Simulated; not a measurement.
Computed properties of LiTaO3

LiTaO3:
```xyz
10
Lattice="2.5679 1.4826 4.5986 -2.5679 1.4826 4.5986 0.0000 -2.9651 4.5986" Properties=species:S:1:pos:R:3 pbc="T T T"
Li     0.0000     0.0000     3.8993
Li     0.0000     0.0000    10.7972
Ta     0.0000     0.0000    13.7893
Ta     0.0000     0.0000     6.8914
O      1.0035    -1.3186     7.8452
O     -1.6437    -0.2098     7.8452
O      0.6402     1.5284     7.8452
O     -0.6402    -1.4368     5.5459
O      1.5644     0.1640     5.5459
O     -0.9242     1.2728     5.5459
```

Space group R3c (No. 161); conventional cell a = 5.1358 Å, b = 5.1358 Å, c = 13.7957 Å, α = 90.00°, β = 90.00°, γ = 120.00°.

Method: r²SCAN in a plane-wave PAW code. The cell and atoms are relaxed at this level. Other levels are named where they apply.

Cell and energy:

```json
{
 "volume_per_atom": "10.50 Å³",
 "density": "7.46 g/cm³",
 "Formation energy from the elements (no fitted shifts)": "-2.93 eV/atom"
}
```

Electronic structure:

```json
{
 "band_gap": "4.36 eV (smallest direct gap 4.39 eV)",
 "valence_band_maximum": "off the standard path, at k = (0.146, 0.146, 0.177) in fractions of the reciprocal vectors",
 "conduction_band_minimum": "at Γ",
 "Electron effective mass, band 1 of 2 at the edge": "2.9 along x, 0.63 along z (mₑ)",
 "Electron effective mass, band 2 of 2 at the edge": "1.1 along x, 0.63 along z (mₑ)",
 "HSE06 gap on the r²SCAN cell": "5.42 eV",
 "Gap with spin–orbit coupling": "4.23 eV"
}
```

Mechanics:

```json
{
 "Bulk modulus (Birch–Murnaghan fit)": "128 GPa",
 "Pressure derivative B′": "5.4",
 "Elastic constants (relaxed ions, GPa)": "C11 = 243, C12 = 52.9, C13 = 85.4, C14 = -8.6, C33 = 287, C44 = 97.5",
 "mechanical_stability": "stable (all eigenvalues of C positive)",
 "hill_bulk_and_shear_moduli": "134 and 94.1 GPa",
 "Young's modulus": "229 GPa",
 "Poisson's ratio": "0.22",
 "debye_temperature_from_the_elastic_constants": "534 K",
 "Piezoelectric stress constants (proper, relaxed ions, C/m²)": "e15 = e24 = 2.83, e16 = e21 = -2.06, e22 = 2.06, e33 = 1.69"
}
```

Dielectric response:

```json
{
  "Electronic dielectric constant ε∞ (DFPT)": "4.61 (xx = yy), 4.66 (zz)",
  "Static dielectric constant ε0 (ions relaxed, cell fixed)": "39.4 (xx = yy), 34.5 (zz)",
  "Born charges (a third of the trace)": "Li +1.11, Ta +7.18, O -2.76 e",
  "Largest static χ(2) component": "28 pm/V"
}
```

Phonons:

```json
{
 "Highest zone-centre frequency (without LO–TO term)": "920 cm⁻¹",
 "zone_centre_stability": "no imaginary mode at Γ"
}
```

Charges:

```json
{
 "bader_charges": "Li +0.91, Ta +3.05, O -1.32 e"
}
```

Measured values beside these (the calculation is for a static lattice, so differences also hold thermal and zero-point effects unless the basis says static lattice):

| quantity | measured | r²SCAN | basis and source |
|---|---|---|---|
| gap (eV) | 3.93 | 4.36 (4.23 with spin–orbit coupling); HSE06 5.42 | experimental column, as cited; temperature not stated; as given in arXiv:1204.4024 |
| ΔH_f (eV/atom) | -2.94 | -2.93 | room temperature; 298 K; as given in Amanda Wang, Ryan Kingsbury, Matthew McDermott et al., Scientific Reports (2021), doi:10.1038/s41598-021-94550-5 |

Symmetry was held in the r²SCAN relaxation. No spin polarisation was allowed. Signs of piezoelectric constants follow the polarity of the cell as given. The references are the lowest solids computed at this level, not always the standard phases (solids in place of the gases). Scalar-relativistic: spin–orbit coupling is off unless named, which matters more the heavier the elements.

Potentials: the earlier of the program's two PAW sets. The files were generated under PBE; for other functionals the program regenerates the frozen cores, and for LDA and PBEsol the local potential too.
